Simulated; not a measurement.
**Computed properties of BaSnO$_{3}$**

BaSnO₃:
Space group Pm-3m (No. 221); a = 4.131 Å, b = 4.131 Å, c = 4.131 Å, α = 90.00°, β = 90.00°, γ = 90.00°

| atom | site | symmetry | x | y | z |
|---|---|---|---|---|---|
| Ba | 1a | m-3m | 0.0000 | 0.0000 | 0.0000 |
| Sn | 1b | m-3m | 0.5000 | 0.5000 | 0.5000 |
| O | 3c | 4/mm.m | 0.0000 | 0.5000 | 0.5000 |

Space group Pm-3m (No. 221), cubic perovskite; conventional cell a = b = c = 4.1313 Å, α = β = γ = 90.00°.

Method: r²SCAN (plane waves, PAW). Geometry: relaxed at this level of theory. Other levels are named where they apply.

**Cell and energy**

```yaml
volume_per_atom: 14.10 Å³
density: 7.16 g/cm³
Formation energy from the elements (no fitted shifts): -2.44 eV/atom
```

**Electronic structure**

```yaml
band_gap: 1.56 eV (indirect)
valence_band_maximum: at R
conduction_band_minimum: at Γ
smallest_direct_gap_on_the_standard_path: 2.04 eV
electron_effective_mass: 0.19 mₑ (isotropic)
Electron effective mass with spin–orbit coupling: 0.19 mₑ (isotropic)
HSE06 gap on the r²SCAN cell: 2.51 eV
Gap with spin–orbit coupling: 1.57 eV
```

**Mechanics**

```yaml
Bulk modulus (Birch–Murnaghan fit): 158 GPa
Pressure derivative B′: 4.8
Elastic constants (relaxed ions, GPa): C11 = 292, C12 = 91.4, C44 = 104
mechanical_stability: stable (all eigenvalues of C positive)
hill_bulk_and_shear_moduli: 158 and 103 GPa
Young's modulus: 253 GPa
Poisson's ratio: 0.23
debye_temperature_from_the_elastic_constants: 517 K
```

**Dielectric response**

```yaml
Electronic dielectric constant ε∞ (DFPT): 4.35
Static dielectric constant ε0 (ions relaxed, cell fixed): 18.3
Born charges (a third of the trace): Ba +2.74, Sn +4.44, O -2.39 e
```

**Phonons**

```yaml
Highest zone-centre frequency (without LO–TO term): 615 cm⁻¹
zone_centre_stability: no imaginary mode at Γ
dynamical_stability_on_the_path: stable (no imaginary branch)
zero_point_energy: 54.2 meV/atom
Vibrational entropy at 300 K: 24.1 J/(K·mol of atoms)
```

**Charges**

```yaml
bader_charges: Ba +1.58, Sn +2.59, O -1.39 e
```

Measured values beside these (the calculation is for a static lattice, so differences also hold thermal and zero-point effects unless the basis says static lattice):

```tsv
quantity	measured	r²SCAN	basis and source
gap (eV)	2.95	1.56 (1.57 with spin–orbit coupling); HSE06 2.51	indirect, from the absorption edge of a single crystal; temperature not stated; as given in Hyung Joon Kim, Useong Kim, Tai Hoon Kim et al., Physical Review B (2012), arXiv:1207.0764
a (Å)	4.116	4.131	temperature not stated; as given in Woong-Jhae Lee, Hyung Joon Kim, Jeonghun Kang et al., Annual Review of Materials Research (2017), arXiv:1707.09778
ε∞	3.30	4.35	temperature not stated; as given in Jiangang He, Cesare Franchini, Journal of Physics Condensed Matter (2017), arXiv:1706.08159
```

The r²SCAN relaxation kept the symmetry of its start. The references are the lowest solids computed at this level, not always the standard phases (solids in place of the gases). Scalar-relativistic: spin–orbit coupling is off unless named, which matters more the heavier the elements.

Potentials: the later of the program's two PAW sets.
